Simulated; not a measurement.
# NH (singlet): one geometry, many settings at distance N1–H2 = 0.830 Å

Aim: run NH (singlet) at one geometry under a spread of methods and options, and see what each costs and gives.

Method: the settings change from run to run; program: unnamed code, Gaussian basis.

24 further runs of the same task are left out: 5 for a known fault of the program, 15 that didn't finish, 4 set aside as unsound or not needed.

## 1. What is computed

The geometry derives from a PBE0/def2-TZVP stationary point (not a proven minimum). One bond is set to the value named and the two fragments are kept rigid.

2 atoms, charge 0, spin multiplicity 1.

Atoms are counted from 1 here; the program's logs count them from 0.

Bond lengths: N1–H2 0.830 Å.

## 2. MRCISD+Q(2,3)/aug-cc-pVDZ

Contents of in.yaml:

```yaml
crystal:
  periodic: [false, false, false]
  atoms:
    - {symbol: N, position_ang: [0.000000, 0.000000, 0.000000]}
    - {symbol: H, position_ang: [0.000000, 0.000000, 0.830000]}
basis:
  gaussian: {orbitals: aug-cc-pVDZ}
correlation: {method: fic_mrcisd_q, electrons: valence, active_space: {window: {electrons: 2, orbitals: 3}, states: [{multiplicity: 1, weights: [1, 1]}]}}
```

Run with:

```console
$ dft run in.yaml --threads 1 --pin off --events-out ev --progress --plain --max-ram 2393MiB
```

What it wrote, cut to the lines that bear on the results:

```text
Functional definition: HF
  name "HF"
  cite "Fock, Z. Phys. 61, 126 (1930) doi:10.1007/BF01340294"
  parent pbe
[...]
501 factors; integrals over basis functions are off by at most 2.5e-7 eV
[...]
mean field -1491.68820216 eV, -54.8185303269 hartree, gradient 1.0e-6 eV, S^2 0.000000; 2 other end points of the search recorded, 0 dependent functions left out; unrestricted orbitals would lower it
reference -1491.68820216 eV, -54.8185303269 hartree; 4, 4 occupied and 28, 28 virtual orbitals, 501 factors
state -1492.68646420 eV, -54.8552157800 hartree
state -1492.56497647 eV, -54.8507511885 hartree
contracted CI cycle   1: correlation 0.00000000 eV, 0.0000000000 hartree, residual 1.82e1 eV
contracted CI cycle   2: correlation -3.35829188 eV, -0.1234149502 hartree, residual 2.54e0 eV
contracted CI cycle   3: correlation -3.43994143 eV, -0.1264155158 hartree, residual 6.09e-1 eV
contracted CI cycle   4: correlation -3.44563668 eV, -0.1266248124 hartree, residual 1.84e-1 eV
contracted CI cycle   5: correlation -3.44618195 eV, -0.1266448507 hartree, residual 5.86e-2 eV
contracted CI cycle   6: correlation -3.44624290 eV, -0.1266470906 hartree, residual 2.05e-2 eV
contracted CI cycle   7: correlation -3.44625121 eV, -0.1266473961 hartree, residual 9.71e-3 eV
contracted CI cycle   8: correlation -3.44625343 eV, -0.1266474776 hartree, residual 5.26e-3 eV
contracted CI cycle   9: correlation -3.44625401 eV, -0.1266474990 hartree, residual 2.48e-3 eV
contracted CI cycle  10: correlation -3.44625413 eV, -0.1266475032 hartree, residual 1.06e-3 eV
state -1492.68646420 eV, -54.8552157800 hartree; corrected -1496.28151122 eV, -54.9873313213 hartree
contracted CI cycle   1: correlation 0.00000000 eV, 0.0000000000 hartree, residual 1.84e1 eV
contracted CI cycle   2: correlation -3.47058434 eV, -0.1275416221 hartree, residual 2.65e0 eV
contracted CI cycle   3: correlation -3.55848521 eV, -0.1307719193 hartree, residual 5.75e-1 eV
contracted CI cycle   4: correlation -3.56359518 eV, -0.1309597075 hartree, residual 1.71e-1 eV
contracted CI cycle   5: correlation -3.56408264 eV, -0.1309776213 hartree, residual 5.57e-2 eV
contracted CI cycle   6: correlation -3.56413680 eV, -0.1309796116 hartree, residual 1.82e-2 eV
contracted CI cycle   7: correlation -3.56414222 eV, -0.1309798107 hartree, residual 6.43e-3 eV
contracted CI cycle   8: correlation -3.56414297 eV, -0.1309798381 hartree, residual 2.34e-3 eV
contracted CI cycle   9: correlation -3.56414306 eV, -0.1309798415 hartree, residual 7.04e-4 eV
state -1492.56497647 eV, -54.8507511885 hartree; corrected -1496.28858987 eV, -54.9875914568 hartree
Total energy: -1496.28505054 eV, -54.9874613891 hartree
```

Run time: 0.63 s. Hardware: 1 thread of Arm Neoverse V1, shared host.

From the report: 9 determinants; active occupations (of the averaged states) 1.08, 0.92, 0.00.

## 3. HF/aug-cc-pVDZ

Contents of in.yaml:

```yaml
crystal:
  periodic: [false, false, false]
  atoms:
    - {symbol: N, position_ang: [0.000000, 0.000000, 0.000000]}
    - {symbol: H, position_ang: [0.000000, 0.000000, 0.830000]}
basis:
  gaussian: {orbitals: aug-cc-pVDZ}
magnetization: {spin_polarized: false}
hamiltonian: {xc: hf}
output: {orbitals: {seedname: orbitals}}
```

Same command.

What it wrote:

```text
Functional definition: HF
  name "HF"
  cite "Fock, Z. Phys. 61, 126 (1930) doi:10.1007/BF01340294"
  parent pbe
  exchange = exact_x
  correlation = 0
355 factors; their error is unknown
mean field evaluation 1: about -1491.4221 eV, gradient 9.4e0 eV
mean field evaluation 2: about -1491.6499 eV, gradient 2.0e0 eV
mean field evaluation 4: about -1491.6673 eV, gradient 1.2e-1 eV
mean field evaluation 8: about -1491.6882 eV, gradient 2.4e-5 eV
mean field -1491.68815552 eV, -54.8185286128 hartree, gradient 2.4e-5 eV, S^2 0.000000; 0 other end points of the search recorded, 0 dependent functions left out
reference -1491.68815552 eV, -54.8185286128 hartree; 4, 4 occupied and 28, 28 virtual orbitals, 355 factors
Total energy: -1491.68815552 eV, -54.8185286128 hartree
```

Run time: 0.09 s. Hardware: 1 thread of Arm Neoverse V1, shared host.

## 4. MP2 on UHF/aug-cc-pVDZ

Contents of in.yaml:

```yaml
crystal:
  periodic: [false, false, false]
  atoms:
    - {symbol: N, position_ang: [0.000000, 0.000000, 0.000000]}
    - {symbol: H, position_ang: [0.000000, 0.000000, 0.830000]}
basis:
  gaussian: {orbitals: aug-cc-pVDZ}
magnetization: {spin_polarized: true, initial_magnetization: 0}
correlation: {method: mp2, electrons: outside_noble_gas}
```

Same command.

What it wrote, cut to the lines that bear on the results:

```text
Functional definition: HF
  name "HF"
  cite "Fock, Z. Phys. 61, 126 (1930) doi:10.1007/BF01340294"
  parent pbe
[...]
313 factors; integrals over basis functions are off by at most 8.8e-4 eV
[...]
mean field -1493.70466326 eV, -54.8926339056 hartree, gradient 9.9e-7 eV, S^2 1.010277; 10 other end points of the search recorded, 0 dependent functions left out
1 core orbitals not correlated: weight in the atoms' cores, before any rotation towards them, 1.000 or more for the frozen orbitals, at most 0.000 for the correlated occupied ones
reference -1493.70466326 eV, -54.8926339056 hartree; 3, 3 occupied and 28, 28 virtual orbitals, 313 factors
second order -2.86364572 eV of doubles, -0.00000000 eV of singles
Total energy: -1496.56830898 eV, -54.9978709446 hartree
```

Run time: 0.27 s. Hardware: 1 thread of Arm Neoverse V1, shared host.

From the report: ⟨S²⟩ of the determinant 1.010 (pure singlet: 0.00). The determinant is far from a pure spin state, so its energy mixes those of several spin states (harmless only where they are near-degenerate, as at dissociation).

## 5. MP2 on RHF/aug-cc-pVDZ

Contents of in.yaml:

```yaml
crystal:
  periodic: [false, false, false]
  atoms:
    - {symbol: N, position_ang: [0.000000, 0.000000, 0.000000]}
    - {symbol: H, position_ang: [0.000000, 0.000000, 0.830000]}
basis:
  gaussian: {orbitals: aug-cc-pVDZ}
magnetization: {spin_polarized: false}
correlation: {method: mp2, electrons: valence}
scf: {lower_state_search: off}
```

Same command.

What it wrote, cut to the lines that bear on the results:

```text
Functional definition: HF
  name "HF"
  cite "Fock, Z. Phys. 61, 126 (1930) doi:10.1007/BF01340294"
  parent pbe
[...]
313 factors; integrals over basis functions are off by at most 8.8e-4 eV
[...]
mean field -1491.68820110 eV, -54.8185302880 hartree, gradient 1.0e-6 eV, S^2 0.000000; 0 other end points of the search recorded, 0 dependent functions left out
1 core orbitals not correlated: weight in the atoms' cores, before any rotation towards them, 1.000 or more for the frozen orbitals, at most 0.000 for the correlated occupied ones
reference -1491.68820110 eV, -54.8185302880 hartree; 3, 3 occupied and 28, 28 virtual orbitals, 313 factors
second order -3.33629860 eV of doubles, -0.00000000 eV of singles
Total energy: -1495.02449971 eV, -54.9411370003 hartree
Checks for a lower state left out: stability, starts, cluster_reference, orbital_swaps, neighbouring_geometries, increment
```

It took 0.12 s on 1 thread of Arm Neoverse V1, shared host.

## 6. CISDT/aug-cc-pVDZ

Contents of in.yaml:

```yaml
crystal:
  periodic: [false, false, false]
  atoms:
    - {symbol: N, position_ang: [0.000000, 0.000000, 0.000000]}
    - {symbol: H, position_ang: [0.000000, 0.000000, 0.830000]}
basis:
  gaussian: {orbitals: aug-cc-pVDZ}
correlation: {active_space: {ras: {orbitals: [3, 0, 28], electrons: 6, max_holes: 3, max_particles: 3}, fixed_orbitals: true}}
```

The command is unchanged.

What it wrote:

```text
Functional definition: HF
  name "HF"
  cite "Fock, Z. Phys. 61, 126 (1930) doi:10.1007/BF01340294"
  parent pbe
  exchange = exact_x
  correlation = 0
313 factors; integrals over basis functions are off by at most 8.8e-4 eV
mean field evaluation 1: about -1491.4425 eV, gradient 9.4e0 eV
mean field evaluation 2: about -1491.4426 eV, gradient 9.4e0 eV
mean field evaluation 4: about -1491.6864 eV, gradient 6.3e-1 eV
mean field evaluation 8: about -1491.6882 eV, gradient 1.4e-4 eV
mean field evaluation 16: about -1491.6882 eV, gradient 1.2e-4 eV
mean field -1491.68820110 eV, -54.8185302880 hartree, gradient 1.0e-6 eV, S^2 0.000000; 2 other end points of the search recorded, 0 dependent functions left out
reference -1491.68820110 eV, -54.8185302880 hartree; 4, 4 occupied and 28, 28 virtual orbitals, 313 factors
state -1496.17901635 eV, -54.9835647041 hartree
Total energy: -1496.17901635 eV, -54.9835647041 hartree
```

Wall time 0.91 s (1 thread of Arm Neoverse V1, shared host).

From the report: 50,140 determinants.

## 7. CISD/6-31++G**

Contents of in.yaml:

```yaml
crystal:
  periodic: [false, false, false]
  atoms:
    - {symbol: N, position_ang: [0.000000, 0.000000, 0.000000]}
    - {symbol: H, position_ang: [0.000000, 0.000000, 0.830000]}
basis:
  gaussian: {orbitals: "6-31++G**"}
hamiltonian: {pseudopotentials: {relativity: none}}
correlation: {active_space: {ras: {orbitals: [3, 0, 21], electrons: 6, max_holes: 2, max_particles: 2}, fixed_orbitals: true}}
accuracy: high
```

Same command.

What it wrote:

```text
Functional definition: HF
  name "HF"
  cite "Fock, Z. Phys. 61, 126 (1930) doi:10.1007/BF01340294"
  parent pbe
  exchange = exact_x
  correlation = 0
409 factors; integrals over basis functions are off by at most 3.5e-9 eV
mean field evaluation 1: about -1491.2905 eV, gradient 9.9e0 eV
mean field evaluation 2: about -1491.2902 eV, gradient 9.9e0 eV
mean field evaluation 4: about -1491.5333 eV, gradient 6.4e-1 eV
mean field evaluation 8: about -1491.5349 eV, gradient 2.6e-8 eV
mean field evaluation 16: about -1491.5349 eV, gradient 8.1e-5 eV
mean field -1491.53491940 eV, -54.8128972894 hartree, gradient 1.2e-8 eV, S^2 0.000000; 2 other end points of the search recorded, 0 dependent functions left out
reference -1491.53491940 eV, -54.8128972894 hartree; 4, 4 occupied and 21, 21 virtual orbitals, 409 factors
state -1495.39908881 eV, -54.9549028959 hartree
Total energy: -1495.39908881 eV, -54.9549028959 hartree
```

It took 0.48 s on 1 thread of Arm Neoverse V1, shared host.

From the report: 1,598 determinants.

## 8. CISDT/def2-SVPD

Contents of in.yaml:

```yaml
crystal:
  periodic: [false, false, false]
  atoms:
    - {symbol: N, position_ang: [0.000000, 0.000000, 0.000000]}
    - {symbol: H, position_ang: [0.000000, 0.000000, 0.830000]}
basis:
  gaussian: {orbitals: def2-SVPD}
correlation: {active_space: {ras: {orbitals: [3, 0, 24], electrons: 6, max_holes: 3, max_particles: 3}, fixed_orbitals: true}}
output: {forces: true}
```

Same command.

What it wrote, cut to the lines that bear on the results:

```text
Functional definition: HF
  name "HF"
  cite "Fock, Z. Phys. 61, 126 (1930) doi:10.1007/BF01340294"
  parent pbe
[...]
273 factors; integrals over basis functions are off by at most 1.1e-3 eV
[...]
mean field -1490.21147289 eV, -54.7642615270 hartree, gradient 9.4e-6 eV, S^2 0.000000; 2 other end points of the search recorded, 0 dependent functions left out
reference -1490.21147289 eV, -54.7642615270 hartree; 4, 4 occupied and 24, 24 virtual orbitals, 273 factors
state -1494.70822277 eV, -54.9295140370 hartree
[...]
Total energy: -1494.70822277 eV, -54.9295140370 hartree
Atom 0 at     0.000000     0.000000     0.000000 Å, force     0.000000    -0.000000   -17.124895 eV/Å
Atom 1 at     0.000000     0.000000     0.830000 Å, force    -0.000000     0.000000    17.124895 eV/Å
Dipole moment:    -0.000000    -0.000000     0.325234 e Å
```

Wall time 0.94 s (1 thread of Arm Neoverse V1, shared host).

From the report: 31,896 determinants.

## 9. CASCI(2,7)/aug-cc-pVDZ

Contents of in.yaml:

```yaml
crystal:
  periodic: [false, false, false]
  atoms:
    - {symbol: N, position_ang: [0.000000, 0.000000, 0.000000]}
    - {symbol: H, position_ang: [0.000000, 0.000000, 0.830000]}
basis:
  gaussian: {orbitals: aug-cc-pVDZ}
correlation: {active_space: {window: {electrons: 2, orbitals: 7}, fixed_orbitals: true}}
```

The command is unchanged.

What it wrote:

```text
Functional definition: HF
  name "HF"
  cite "Fock, Z. Phys. 61, 126 (1930) doi:10.1007/BF01340294"
  parent pbe
  exchange = exact_x
  correlation = 0
313 factors; integrals over basis functions are off by at most 8.8e-4 eV
mean field evaluation 1: about -1491.4425 eV, gradient 9.4e0 eV
mean field evaluation 2: about -1491.4426 eV, gradient 9.4e0 eV
mean field evaluation 4: about -1491.6864 eV, gradient 6.3e-1 eV
mean field evaluation 8: about -1491.6882 eV, gradient 1.4e-4 eV
mean field evaluation 16: about -1491.6882 eV, gradient 1.2e-4 eV
mean field -1491.68820110 eV, -54.8185302880 hartree, gradient 1.0e-6 eV, S^2 0.000000; 2 other end points of the search recorded, 0 dependent functions left out
reference -1491.68820110 eV, -54.8185302880 hartree; 4, 4 occupied and 28, 28 virtual orbitals, 313 factors
state -1492.10134155 eV, -54.8337129195 hartree
Total energy: -1492.10134155 eV, -54.8337129195 hartree
```

It took 0.12 s on 1 thread of Arm Neoverse V1, shared host.

From the report: 17 determinants; active occupations 1.60, 0.40, 0.00, 0.00, 0.00, 0.00, 0.00.

## 10. CCSDT on UHF/def2-mTZVP

Contents of in.yaml:

```yaml
crystal:
  periodic: [false, false, false]
  atoms:
    - {symbol: N, position_ang: [0.000000, 0.000000, 0.000000]}
    - {symbol: H, position_ang: [0.000000, 0.000000, 0.830000]}
basis:
  gaussian: {orbitals: def2-mTZVP}
magnetization: {spin_polarized: true, initial_magnetization: 0}
correlation: {method: ccsdt, electrons: outside_noble_gas}
```

Same command.

What it wrote, cut to the lines that bear on the results:

```text
Functional definition: HF
  name "HF"
  cite "Fock, Z. Phys. 61, 126 (1930) doi:10.1007/BF01340294"
  parent pbe
[...]
301 factors; integrals over basis functions are off by at most 1.9e-7 eV
[...]
mean field -1493.89849976 eV, -54.8997572654 hartree, gradient 1.8e-6 eV, S^2 1.006955; 10 other end points of the search recorded, 0 dependent functions left out
determinant -1493.89849976 eV, -54.8997572654 hartree, with singles and doubles -1497.48453854 eV, -55.0315417599 hartree
determinant -1491.86620992 eV, -54.8250719914 hartree, with singles and doubles -1495.86291483 eV, -54.9719481878 hartree
determinant -1489.59914894 eV, -54.7417590371 hartree, with singles and doubles -1493.51301085 eV, -54.8855908094 hartree
1 core orbitals not correlated: weight in the atoms' cores, before any rotation towards them, 1.000 or more for the frozen orbitals, at most 0.000 for the correlated occupied ones
reference -1493.89849976 eV, -54.8997572654 hartree; 3, 3 occupied and 18, 18 virtual orbitals, 301 factors
second order -2.80447080 eV of doubles, -0.00000000 eV of singles
cycle   1  -3.19221150 eV  change   -3.9e-1 eV  update   4.2e-2
[...]
cycle  19  -4.19970741 eV  change   -2.7e-7 eV  update   1.8e-7
WARN: the results are in doubt because among natural orbitals full CI differs from the method by +2.050 eV
Total energy: -1498.09820717 eV, -55.0540936660 hartree
In doubt: among natural orbitals full CI differs from the method by +2.050 eV
```

It took 1.5 s on 1 thread of Arm Neoverse V1, shared host.

From the report: ⟨S²⟩ of the determinant 1.007 (pure singlet: 0.00); correlation -4.1997 eV; T1 0.007; largest double amplitude 0.86. The determinant is far from a pure spin state, so its energy mixes those of several spin states (harmless only where they are near-degenerate, as at dissociation). The program marks this result as in doubt; its last lines say why.

## 11. All runs side by side

Where basis and cores are those of an earlier FCI/aug-cc-pVDZ run (-1496.2839 eV), and the state is the same kind, the miss against it is given. † marks a result that the program doubts.

```tsv
level	correlated	functions	energy (eV)	from FCI (meV)	time
MRCISD+Q(2,3)/aug-cc-pVDZ (mean of several states)	valence	32	-1496.2851		0.63 s
HF/aug-cc-pVDZ		32	-1491.6882	4595.8	0.09 s
MP2 on UHF/aug-cc-pVDZ	outside noble gas	32	-1496.5683	-284.4	0.27 s
MP2 on RHF/aug-cc-pVDZ	valence	32	-1495.0245	1259.4	0.12 s
CISDT/aug-cc-pVDZ	valence	32	-1496.1790		0.91 s
CISD/6-31++G**	valence	25	-1495.3991		0.48 s
CISDT/def2-SVPD	outside noble gas	28	-1494.7082		0.94 s
CASCI(2,7)/aug-cc-pVDZ		32	-1492.1013	4182.6	0.12 s
CCSDT on UHF/def2-mTZVP †	outside noble gas	22	-1498.0982		1.5 s
```

## 12. Results

| quantity | value |
| --- | --- |
| runs | 9 |
| quickest | HF/aug-cc-pVDZ, 0.09 s |
| slowest | CCSDT on UHF/def2-mTZVP †, 1.5 s |

In words: Total energies in different bases, with other cores or another treatment of relativity can't be set against each other. CCSDT on UHF/def2-mTZVP † took 16 times as long as HF/aug-cc-pVDZ; the jobs differ in more than the method. Among the correlated runs with a miss given, it spans -284 to +1259 meV. Hartree-Fock, CASSCF and CASCI lack dynamic correlation by design.
